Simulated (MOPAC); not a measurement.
Job for MOPAC: PM7 on C2H2 (SMILES C#C).

```
PM7 1SCF PRECISE CHARGE=0 THREADS=1
C2H2

C      0.02740433 1    -0.06384661 1    -1.16162393 1
C     -0.01756274 1     0.00859907 1     0.03286184 1
H      0.06687761 1    -0.12775417 1    -2.22156615 1
H     -0.05588855 1     0.07136604 1     1.09553516 1
```

The log:

```
*******************************************************************************
 **                                                                           **
 **                              MOPAC v23.2.5                                **
 **                                                                           **
 *******************************************************************************
 ** MOPAC's Digital Object Identifier: https://doi.org/10.5281/zenodo.6511958 **
 **                                                                           **
 ** Please cite the open-source release paper for use of this MOPAC version:  **
 ** J. E. Moussa and J. J. P. Stewart (2026)                                  **
 ** MOPAC: An open-source semiempirical molecular orbital program             **
 ** J. Open Source Softw., 11(119), 8025, https://doi.org/10.21105/joss.08025 **
 *******************************************************************************

                              PM7 CALCULATION RESULTS

 *******************************************************************************
 *  PM7        - The PM7 Hamiltonian to be used
 *
 *
 *
 *                 CHARGE ON SYSTEM = 0
 *
 *
 *
 *  PRECISE    - TIGHTER CRITERIA TO BE USED
 *  1SCF       - DO 1 SCF AND THEN STOP
 *  THREADS=1  - MULTI-THREADING NOT USED
 *  T=         - A TIME OF 172800.0 SECONDS REQUESTED
 *  DUMP=N     - RESTART FILE WRITTEN EVERY 7200.0 SECONDS REQUESTED
 *******************************************************************************
PM7 1SCF PRECISE CHARGE=0 THREADS=1
 C2H2

   ATOM   CHEMICAL          X               Y               Z
  NUMBER   SYMBOL      (ANGSTROMS)     (ANGSTROMS)     (ANGSTROMS)

     1       C          0.02740433  *  -0.06384661  *  -1.16162393  *
     2       C         -0.01756274  *   0.00859907  *   0.03286184  *
     3       H          0.06687761  *  -0.12775417  *  -2.22156615  *
     4       H         -0.05588855  *   0.07136604  *   1.09553516  *



          CARTESIAN COORDINATES

    NO.       ATOM           X           Y           Z

     1         C          0.0274     -0.0638     -1.1616
     2         C         -0.0176      0.0086      0.0329
     3         H          0.0669     -0.1278     -2.2216
     4         H         -0.0559      0.0714      1.0955

 General Reference for PM7:
 "Optimization of Parameters for Semiempirical Methods VI: More Modifications to the
 NDDO Approximations and Re-optimization of Parameters", J. J. P. Stewart, J. Mol. Mod., 1:32, 19 (2013)
 https://link.springer.com/article/10.1007/s00894-012-1667-x

           Empirical Formula: C2 H2  =     4 atoms



      MOLECULAR POINT GROUP   :   D*h


      RHF CALCULATION, NO. OF DOUBLY OCCUPIED LEVELS = 5


 -------------------------------------------------------------------------------
 PM7 1SCF PRECISE CHARGE=0 THREADS=1
 C2H2



     1SCF WAS SPECIFIED, SO BFGS WAS NOT USED
     SCF FIELD WAS ACHIEVED


                              PM7 CALCULATION
                                                       MOPAC v23.2.5 Linux




          FINAL HEAT OF FORMATION =         58.02935 KCAL/MOL =     242.79481 KJ/MOL


          COSMO AREA              =         66.89 SQUARE ANGSTROMS
          COSMO VOLUME            =         49.33 CUBIC ANGSTROMS

          IONIZATION POTENTIAL    =         11.637979 EV
          HOMO LUMO ENERGIES (EV) =        -11.638  1.622
          NO. OF FILLED LEVELS    =          5
          MOLECULAR WEIGHT        =         26.0378         POINT GROUP:  D*h

          MOLECULAR DIMENSIONS (Angstroms)

            Atom       Atom       Distance
            H     4    H     3     3.32534
            C     2    H     3     0.00143
            C     1    C     2     0.00002


          SCF CALCULATIONS        =          1





   ATOM   CHEMICAL          X               Y               Z
  NUMBER   SYMBOL      (ANGSTROMS)     (ANGSTROMS)     (ANGSTROMS)

     1       C          0.02740433  *  -0.06384661  *  -1.16162393  *
     2       C         -0.01756274  *   0.00859907  *   0.03286184  *
     3       H          0.06687761  *  -0.12775417  *  -2.22156615  *
     4       H         -0.05588855  *   0.07136604  *   1.09553516  *

                             CARTESIAN COORDINATES

   1    C        0.027404330    -0.063846610    -1.161623930
   2    C       -0.017562740     0.008599070     0.032861840
   3    H        0.066877610    -0.127754170    -2.221566150
   4    H       -0.055888550     0.071366040     1.095535160


           Empirical Formula: C2 H2  =     4 atoms



      MOLECULAR POINT GROUP   :   D*h


                  EIGENVALUES
 -26.29895 -19.43071 -15.58290 -11.63798 -11.63798   1.62213   1.62213   5.20283
   6.18505   7.01053


              NET ATOMIC CHARGES AND DIPOLE CONTRIBUTIONS

  ATOM NO.   TYPE          CHARGE      No. of ELECS.   s-Pop       p-Pop
    1          C          -0.190374        4.1904     1.14599     3.04438
    2          C          -0.190427        4.1904     1.14655     3.04387
    3          H           0.190121        0.8099     0.80988
    4          H           0.190680        0.8093     0.80932
 DIPOLE           X         Y         Z       TOTAL
 POINT-CHG.     0.001    -0.001     0.007     0.007
 HYBRID         0.000    -0.000    -0.001     0.001
 SUM            0.001    -0.001     0.006     0.006


          ATOMIC ORBITAL ELECTRON POPULATIONS

     Atom    s        px        py        pz
    1  C   1.14599   1.00021   1.00030   1.04388
    2  C   1.14655   0.99991   1.00000   1.04397
    3  H   0.80988
    4  H   0.80932

 **********************
 *                    *
 * JOB ENDED NORMALLY *
 *                    *
 **********************




 == MOPAC DONE ==
```

The run finished.

Cost: roughly 0.020 core-seconds.
